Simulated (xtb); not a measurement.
xtb input (GFN2-xTB):

```bash
xtb mol.xyz --gfn 2 --sp --chrg 1 --uhf 1
```
mol.xyz:
```
3

S      0.00640256     0.00047292     0.29069695
O     -0.02787847     1.30229518    -0.29234333
O      0.01507336    -1.30324101    -0.28905056
```

Output:

```
-----------------------------------------------------------
     |                   =====================                   |
     |                           x T B                           |
     |                   =====================                   |
     |                         S. Grimme                         |
     |          Mulliken Center for Theoretical Chemistry        |
     |                    University of Bonn                     |
      -----------------------------------------------------------

   xtb is free software: you can redistribute it and/or modify it under
   the terms of the GNU Lesser General Public License as published by
   the Free Software Foundation, either version 3 of the License, or
   (at your option) any later version.

   xtb is distributed in the hope that it will be useful,
   but WITHOUT ANY WARRANTY; without even the implied warranty of
   MERCHANTABILITY or FITNESS FOR A PARTICULAR PURPOSE.  See the
   GNU Lesser General Public License for more details.

   Cite this work as:
   * C. Bannwarth, E. Caldeweyher, S. Ehlert, A. Hansen, P. Pracht,
     J. Seibert, S. Spicher, S. Grimme, WIREs Comput. Mol. Sci., 2020, 11,
     e01493. DOI: 10.1002/wcms.1493

   for GFN2-xTB:
   * C. Bannwarth, S. Ehlert and S. Grimme., J. Chem. Theory Comput., 2019,
     15, 1652-1671. DOI: 10.1021/acs.jctc.8b01176
   for GFN1-xTB:
   * S. Grimme, C. Bannwarth, P. Shushkov, J. Chem. Theory Comput., 2017,
     13, 1989-2009. DOI: 10.1021/acs.jctc.7b00118
   for GFN0-xTB:
   * P. Pracht, E. Caldeweyher, S. Ehlert, S. Grimme, ChemRxiv, 2019, preprint.
     DOI: 10.26434/chemrxiv.8326202.v1
   for GFN-FF:
   * S. Spicher and S. Grimme, Angew. Chem. Int. Ed., 2020, 59, 15665-15673.
     DOI: 10.1002/anie.202004239

   for ALPB and GBSA implicit solvation:
   * S. Ehlert, M. Stahn, S. Spicher, S. Grimme, J. Chem. Theory Comput.,
     2021, 17, 4250-4261. DOI: 10.1021/acs.jctc.1c00471

   for ddCOSMO and CPCM-X implicit solvation:
   * M. Stahn, S. Ehlert, S. Grimme, J. Phys. Chem. A,
     2023, XX, XXXX-XXXX. DOI: 10.1021/acs.jpca.3c04382

   for DFT-D4:
   * E. Caldeweyher, C. Bannwarth and S. Grimme, J. Chem. Phys., 2017,
     147, 034112. DOI: 10.1063/1.4993215
   * E. Caldeweyher, S. Ehlert, A. Hansen, H. Neugebauer, S. Spicher,
     C. Bannwarth and S. Grimme, J. Chem. Phys., 2019, 150, 154122.
     DOI: 10.1063/1.5090222
   * E. Caldeweyher, J.-M. Mewes, S. Ehlert and S. Grimme, Phys. Chem. Chem. Phys.
     2020, 22, 8499-8512. DOI: 10.1039/D0CP00502A

   for sTDA-xTB:
   * S. Grimme and C. Bannwarth, J. Chem. Phys., 2016, 145, 054103.
     DOI: 10.1063/1.4959605

   in the mass-spec context:
   * V. Asgeirsson, C. Bauer and S. Grimme, Chem. Sci., 2017, 8, 4879.
[...]
         8        2.0000           -0.7755211             -21.1030
         9        1.0000           -0.7188812             -19.5618 (HOMO)
        10                         -0.5654252             -15.3860 (LUMO)
        11                         -0.4526152             -12.3163
        12                         -0.3041448              -8.2762
        13                         -0.2954421              -8.0394
        14                         -0.2529762              -6.8838
       ...                                ...                  ...
        17                          0.8221714              22.3724
      -------------------------------------------------------------
                  HL-Gap            0.1534560 Eh            4.1758 eV
             Fermi-level           -0.6946772 Eh          -18.9031 eV

 SCC (total)                   0 d,  0 h,  0 min,  0.003 sec
 SCC setup                      ...        0 min,  0.000 sec (  2.113%)
 Dispersion                     ...        0 min,  0.000 sec (  0.627%)
 classical contributions        ...        0 min,  0.000 sec (  0.299%)
 integral evaluation            ...        0 min,  0.000 sec ( 13.689%)
 iterations                     ...        0 min,  0.001 sec ( 44.981%)
 molecular gradient             ...        0 min,  0.001 sec ( 32.874%)
 printout                       ...        0 min,  0.000 sec (  5.064%)

         :::::::::::::::::::::::::::::::::::::::::::::::::::::
         ::                     SUMMARY                     ::
         :::::::::::::::::::::::::::::::::::::::::::::::::::::
         :: total energy             -10.779359623520 Eh    ::
         :: gradient norm              0.034227918813 Eh/a0 ::
         :: HOMO-LUMO gap              4.175750304220 eV    ::
         ::.................................................::
         :: SCC energy               -10.828329550454 Eh    ::
         :: -> isotropic ES            0.155993945237 Eh    ::
         :: -> anisotropic ES          0.009791694093 Eh    ::
         :: -> anisotropic XC          0.004741648276 Eh    ::
         :: -> dispersion             -0.001041517982 Eh    ::
         :: repulsion energy           0.048969926934 Eh    ::
         :: add. restraining           0.000000000000 Eh    ::
         :: total charge               1.000000000000 e     ::
         :::::::::::::::::::::::::::::::::::::::::::::::::::::

           -------------------------------------------------
          |                Property Printout                |
           -------------------------------------------------

    * Orbital Energies and Occupations

         #    Occupation            Energy/Eh            Energy/eV
      -------------------------------------------------------------
         1        2.0000           -1.1231856             -30.5634
         2        2.0000           -0.9860224             -26.8310
         3        2.0000           -0.9246611             -25.1613
         4        2.0000           -0.8365952             -22.7649
         5        2.0000           -0.8357267             -22.7413
         6        2.0000           -0.8348351             -22.7170
         7        2.0000           -0.7841878             -21.3388
         8        2.0000           -0.7755211             -21.1030
         9        1.0000           -0.7188812             -19.5618 (HOMO)
        10                         -0.5654252             -15.3860 (LUMO)
        11                         -0.4526152             -12.3163
        12                         -0.3041448              -8.2762
        13                         -0.2954421              -8.0394
Note: The following floating-point exceptions are signalling: IEEE_DENORMAL
normal termination of xtb
        14                         -0.2529762              -6.8838
        15                         -0.1390982              -3.7851
        16                          0.6328346              17.2203
        17                          0.8221714              22.3724
      -------------------------------------------------------------
                  HL-Gap            0.1534560 Eh            4.1758 eV
             Fermi-level           -0.6946772 Eh          -18.9031 eV

     #   Z          covCN         q      C6AA      α(0)
     1  16 S        1.719     1.668    89.469    15.922
     2   8 O        0.860    -0.334    20.404     6.056
     3   8 O        0.860    -0.334    20.404     6.056

 Mol. C6AA /au·bohr⁶  :        337.182474
 Mol. C8AA /au·bohr⁸  :      11252.895599
 Mol. α(0) /au        :         28.034105

Wiberg/Mayer (AO) data.
largest (>0.10) Wiberg bond orders for each atom

 ---------------------------------------------------------------------------
     #   Z sym  total        # sym  WBO       # sym  WBO       # sym  WBO
 ---------------------------------------------------------------------------
     1  16 S    3.747 --     2 O    1.873     3 O    1.873
     2   8 O    2.178 --     1 S    1.873     3 O    0.305
     3   8 O    2.178 --     1 S    1.873     2 O    0.305
 ---------------------------------------------------------------------------

Topologies differ in total number of bonds
Writing topology from bond orders to xtbtopo.mol

molecular dipole:
                 x           y           z       tot (Debye)
 q only:        0.028       0.002       1.283
   full:        0.027       0.002       1.247       3.170
molecular quadrupole (traceless):
                xx          xy          yy          xz          yz          zz
 q only:        1.872       0.100      -4.198       0.010       0.008       2.326
  q+dip:        2.134       0.115      -4.833       0.012       0.010       2.699
   full:        2.798       0.140      -5.677       0.002       0.011       2.879

           -------------------------------------------------
          | TOTAL ENERGY              -10.779359623520 Eh   |
          | GRADIENT NORM               0.034227918813 Eh/α |
          | HOMO-LUMO GAP               4.175750304220 eV   |
           -------------------------------------------------

------------------------------------------------------------------------
------------------------------------------------------------------------
 total:
 SCF:
```
